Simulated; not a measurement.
# C2HF: single points with varied inputs, part 2 of 2

Gaussian basis; the settings change from run to run. Earlier steps stand in the parts before.

## (7) wB97M-V/6-31G*

Options: the search for lower states set to off.

The input, in.yaml:

```yaml
crystal:
  periodic: [false, false, false]
  atoms:
    - {symbol: C, position_ang: [-0.347158, 0.438055, -0.295213]}
    - {symbol: C, position_ang: [0.317092, -0.395997, 0.238633]}
    - {symbol: F, position_ang: [1.024253, -1.284235, 0.807182]}
    - {symbol: H, position_ang: [-0.938688, 1.181878, -0.770903]}
basis:
  gaussian: {orbitals: "6-31G*"}
hamiltonian: {xc: {name: wB97M-V}}
scf: {lower_state_search: off}
output: {forces: true}
```

Command:

```sh
> dft run in.yaml --threads 2 --pin off --events-out ev --progress --plain --max-ram 32768MiB --backend cpu
```

Log:

```text
Functional definition: wB97M-V
  name "wB97M-V"
  cite "Mardirossian & Head-Gordon, J. Chem. Phys. 144, 214110 (2016) doi:10.1063/1.4952647"
  cite "Becke, J. Chem. Phys. 107, 8554 (1997) doi:10.1063/1.475007"
  cite "Vydrov & Van Voorhis, J. Chem. Phys. 133, 244103 (2010) doi:10.1063/1.3521275"
  # Of w^i u^j: cxij and so on, Table III.
  parameter omega = 0.3/bohr
  parameter cx = 0.15
  parameter cx01 = 1.007
  parameter cx10 = 0.259
  parameter css00 = 0.443
  parameter css04 = -1.437
  parameter css10 = -4.535
  parameter css20 = -3.390
  parameter css43 = 4.278
  parameter cos00 = 1.000
  parameter cos10 = 1.358
  parameter cos20 = 2.924
  parameter cos21 = -8.812
  parameter cos60 = -1.390
  parameter cos61 = 9.142
  parameter b = 6.0
  parameter c = 0.01
  gx(w, u) = 1 - cx + cx01*u + cx10*w
  gss(w, u) = css00 + css04*u^4 + css10*w + css20*w^2 + css43*w^4*u^3
  gos(w, u) = cos00 + cos10*w + (cos20 + cos21*u)*w^2 + (cos60 + cos61*u)*w^6
  exchange = spin_sum(e_x_unif_sr(omega)*gx(b97_w, b97_u_x)) + cx*exact_x_sr(omega) + exact_x_lr(omega)
  correlation = spin_sum(e_c_pw_mod_same_spin*gss(b97_w, b97_u_same))
      + integral(e_c_pw_mod_opposite_spin*gos(b97_w_opposite, b97_u_opposite)) + vv10(b, c)
these checks for a lower state are left out or cut short: stability, starts, cluster_reference, orbital_swaps, neighbouring_geometries, increment
445 factors; integrals over basis functions are off by at most 4.5e-4 eV
95 factors; integrals over basis functions are off by at most 1.1e-5 eV
mean field evaluation 1: about -4800.4462 eV, gradient 2.9e1 eV
mean field evaluation 2: about -4800.6946 eV, gradient 2.7e1 eV
mean field evaluation 4: about -4802.3073 eV, gradient 8.6e-1 eV
mean field evaluation 8: about -4802.3109 eV, gradient 1.1e-1 eV
mean field evaluation 16: about -4802.3109 eV, gradient 4.6e-6 eV
mean field -4802.31089815 eV, -176.4816703837 hartree, gradient 4.6e-6 eV, S^2 0.000000; 0 other end points of the search recorded, 0 dependent functions left out
the calculation of the forces begins
reference -4802.31091540 eV, -176.4816710176 hartree; 11, 11 occupied and 36, 36 virtual orbitals, 445 factors
Total energy: -4802.31091540 eV, -176.4816710176 hartree
Atom 0 at    -0.347158     0.438055    -0.295213 Å, force    -0.354141     0.446550    -0.285184 eV/Å
Atom 1 at     0.317092    -0.395997     0.238633 Å, force    -0.132093     0.165534    -0.105786 eV/Å
Atom 2 at     1.024253    -1.284235     0.807182 Å, force     0.530937    -0.667126     0.426701 eV/Å
Atom 3 at    -0.938688     1.181878    -0.770903 Å, force    -0.044703     0.055042    -0.035731 eV/Å
Dipole moment:    -0.056200     0.070790    -0.045229 e Å
Checks for a lower state left out: stability, starts, cluster_reference, orbital_swaps, neighbouring_geometries, increment
```

It took 1.5 s on 2 threads of AMD EPYC 7R13, shared host.

Largest force 0.953 eV/Å, dipole 0.49 D.

## (8) PBE-QIDH/aug-cc-pVDZ

This run has atoms shaken by 0.15 Å, density fitting with cc-pVTZ-jkfit, relativity set to scalar.

The input, in.yaml:

```yaml
crystal:
  periodic: [false, false, false]
  atoms:
    - {symbol: C, position_ang: [-0.074794, 0.691233, -0.310737]}
    - {symbol: C, position_ang: [0.121236, -0.252716, 0.222725]}
    - {symbol: F, position_ang: [1.106972, -1.447088, 0.590412]}
    - {symbol: H, position_ang: [-0.916481, 1.199105, -0.636750]}
basis:
  gaussian: {orbitals: aug-cc-pVDZ, fitting: {mean_field: cc-pVTZ-jkfit}}
hamiltonian: {xc: {name: PBE-QIDH}, pseudopotentials: {relativity: scalar}}
output: {forces: true}
```

The command is unchanged.

Log:

```text
Functional definition: PBE-QIDH
  name "PBE-QIDH"
  cite "Brémond, Sancho-García, Pérez-Jiménez & Adamo, J. Chem. Phys. 141, 031101 (2014) doi:10.1063/1.4890314"
  cite "Perdew, Burke & Ernzerhof, Phys. Rev. Lett. 77, 3865 (1996) doi:10.1103/PhysRevLett.77.3865"
  parameter a = 3^(-1/3)
  parameter c = 1/3
  exchange = (1 - a)*pbe_x + a*exact_x
  correlation = (1 - c)*pbe_c + c*(mp2_os + mp2_ss)
267 factors; integrals over basis functions are off by at most 3.0e-1 eV
mean field evaluation 1: about -4790.8186 eV, gradient 3.0e1 eV
mean field evaluation 2: about -4790.8175 eV, gradient 3.0e1 eV
mean field evaluation 4: about -4792.7631 eV, gradient 5.1e0 eV
mean field evaluation 8: about -4792.8355 eV, gradient 3.3e-2 eV
mean field evaluation 16: about -4792.8356 eV, gradient 1.4e-5 eV
mean field -4792.83559275 eV, -176.1334593330 hartree, gradient 1.1e-6 eV, S^2 0.000000; 0 other end points of the search recorded, 0 dependent functions left out
3 core orbitals not correlated: weight in the atoms' cores, before any rotation towards them, 1.000 or more for the frozen orbitals, at most 0.000 for the correlated occupied ones
reference -4792.83560926 eV, -176.1334599397 hartree; 8, 8 occupied and 67, 67 virtual orbitals, 267 factors
second order -14.56668487 eV of doubles, -0.00000000 eV of singles
the calculation of the forces begins
Total energy: -4797.69117089 eV, -176.3118985382 hartree
Relativity: scalar
Atom 0 at    -0.074794     0.691233    -0.310737 Å, force    -4.542531    13.717958    -7.577591 eV/Å
Atom 1 at     0.121236    -0.252716     0.222725 Å, force     9.734284   -20.486559     9.707384 eV/Å
Atom 2 at     1.106972    -1.447088     0.590412 Å, force    -4.524063     4.872444    -1.167247 eV/Å
Atom 3 at    -0.916481     1.199105    -0.636750 Å, force    -0.667690     1.896157    -0.962546 eV/Å
Dipole moment:    -0.291438     0.264871    -0.128261 e Å
```

Run time: 2.7 s. Hardware: 2 threads of AMD EPYC 7R13, shared host.

Largest force 24.672 eV/Å, dipole 1.99 D.

## (9) BHLYP/def2-TZVPD

This run has D3(BJ) dispersion.

The input, in.yaml:

```yaml
crystal:
  periodic: [false, false, false]
  atoms:
    - {symbol: C, position_ang: [-0.347158, 0.438055, -0.295213]}
    - {symbol: C, position_ang: [0.317092, -0.395997, 0.238633]}
    - {symbol: F, position_ang: [1.024253, -1.284235, 0.807182]}
    - {symbol: H, position_ang: [-0.938688, 1.181878, -0.770903]}
basis:
  gaussian: {orbitals: def2-TZVPD}
hamiltonian: {xc: {name: BHLYP}, dispersion: d3bj}
```

Same command.

Log:

```text
Functional definition: BHLYP
  name "BHLYP"
  cite "Becke, J. Chem. Phys. 98, 1372 (1993) doi:10.1063/1.464304"
  cite "Becke, Phys. Rev. A 38, 3098 (1988) doi:10.1103/PhysRevA.38.3098"
  cite "Lee, Yang & Parr, Phys. Rev. B 37, 785 (1988) doi:10.1103/PhysRevB.37.785"
  parameter a = 0.5
  exchange = (1 - a)*b88_x + a*exact_x
  correlation = lyp_c
728 factors; their error is unknown
mean field evaluation 1: about -4800.7431 eV, gradient 3.8e1 eV
mean field evaluation 2: about -4800.7517 eV, gradient 3.6e1 eV
mean field evaluation 4: about -4803.6748 eV, gradient 1.3e0 eV
mean field evaluation 8: about -4803.7178 eV, gradient 4.0e-2 eV
mean field -4803.71784213 eV, -176.5333746215 hartree, gradient 3.7e-5 eV, S^2 0.000000; 0 other end points of the search recorded, 0 dependent functions left out
reference -4803.71797671 eV, -176.5333795670 hartree; 11, 11 occupied and 112, 112 virtual orbitals, 728 factors
Total energy: -4803.76936367 eV, -176.5352680032 hartree
```

Wall time 2.6 s (2 threads of AMD EPYC 7R13, shared host).

## (10) LC-wPBE/def2-SVP

in.yaml, as its differences from that of step 9:

```diff
@@ -8,3 +8,4 @@
 basis:
-  gaussian: {orbitals: def2-TZVPD}
-hamiltonian: {xc: {name: BHLYP}, dispersion: d3bj}
+  gaussian: {orbitals: def2-SVP}
+hamiltonian: {xc: {name: LC-wPBE}}
+output: {forces: true}
```

Launched as before.

Log:

```text
Functional definition: LC-wPBE
  name "LC-wPBE"
  cite "Vydrov & Scuseria, J. Chem. Phys. 125, 234109 (2006) doi:10.1063/1.2409292"
  cite "Heyd & Scuseria, J. Chem. Phys. 120, 7274 (2004) doi:10.1063/1.1668634"
  cite "Ernzerhof & Perdew, J. Chem. Phys. 109, 3313 (1998) doi:10.1063/1.476928"
  cite "Perdew, Burke & Ernzerhof, Phys. Rev. Lett. 77, 3865 (1996) doi:10.1103/PhysRevLett.77.3865"
  parent pbe
  parameter omega = 0.4/bohr
  exchange = pbe_x_sr(omega) + exact_x_lr(omega)
  correlation = pbe_c
522 factors; their error is unknown
143 factors; integrals over basis functions are off by at most 1.3e-5 eV
mean field evaluation 1: about -4795.3176 eV, gradient 2.9e1 eV
mean field evaluation 2: about -4795.6954 eV, gradient 2.7e1 eV
mean field evaluation 4: about -4797.2231 eV, gradient 1.0e0 eV
mean field evaluation 8: about -4797.2059 eV, gradient 1.8e-2 eV
mean field -4797.20585452 eV, -176.2940634908 hartree, gradient 4.6e-5 eV, S^2 0.000000; 0 other end points of the search recorded, 0 dependent functions left out
the calculation of the forces begins
reference -4797.20585453 eV, -176.2940634909 hartree; 11, 11 occupied and 36, 36 virtual orbitals, 522 factors
Total energy: -4797.20585453 eV, -176.2940634909 hartree
Atom 0 at    -0.347158     0.438055    -0.295213 Å, force    -0.123170     0.157046    -0.099754 eV/Å
Atom 1 at     0.317092    -0.395997     0.238633 Å, force     0.255424    -0.321942     0.206051 eV/Å
Atom 2 at     1.024253    -1.284235     0.807182 Å, force     0.133773    -0.168073     0.107301 eV/Å
Atom 3 at    -0.938688     1.181878    -0.770903 Å, force    -0.266026     0.332969    -0.213598 eV/Å
Dipole moment:    -0.060929     0.076730    -0.049032 e Å
```

It took 1.4 s on 2 threads of AMD EPYC 7R13, shared host.

Largest force 0.477 eV/Å, dipole 0.53 D.

## (11) The runs in one table

| level | charge | multiplicity | geometry | functions | energy (eV) | time |
| --- | --- | --- | --- | --- | --- | --- |
| wPBEh/6-31++G** | 0 | 1 | shaken | 63 | -4794.601 | 1.6 s |
| B2PLYP/aug-cc-pVDZ | 0 | 1 | shaken | 78 | -4800.228 | 8 s |
| PBE0-DH/cc-pVTZ | -1 | 2 | relaxed | 104 | -4797.284 | 18 s |
| revPBE0/aug-cc-pVDZ | 0 | 1 | shaken | 78 | -4802.167 | 4.3 s |
| B2GP-PLYP/6-31G | 0 | 1 | relaxed | 29 | -4798.621 | 0.79 s |
| wB97M-V/6-31G* | 0 | 1 | relaxed | 47 | -4802.311 | 1.5 s |
| PBE-QIDH/aug-cc-pVDZ | 0 | 1 | shaken | 78 | -4797.691 | 2.7 s |
| BHLYP/def2-TZVPD | 0 | 1 | relaxed | 123 | -4803.769 | 2.6 s |
| LC-wPBE/def2-SVP | 0 | 1 | relaxed | 47 | -4797.206 | 1.4 s |

## (12) Results

What follows sums up all 2 parts.

| quantity | value |
| --- | --- |
| runs | 9 |
| quickest | B2GP-PLYP/6-31G, 0.79 s |
| slowest | PBE0-DH/cc-pVTZ, 18 s |
| spread of total energies, same state and geometry | 6.6 eV |
| dipole, same state and geometry | 0.49 to 0.53 D |

What this shows: Run time spans a factor of 22, from B2GP-PLYP/6-31G to PBE0-DH/cc-pVTZ. The jobs differ in tasks and options as well as level. Total energies at one charge and spin differ by 7 eV between levels, so only differences within one level mean anything. At the PBE0-D4/def2-TZVP geometry and in the same state, runs without warnings or point charges leave forces up to 0.95 eV/Å (wB97M-V/6-31G*), against 24.7 eV/Å where the atoms were moved.
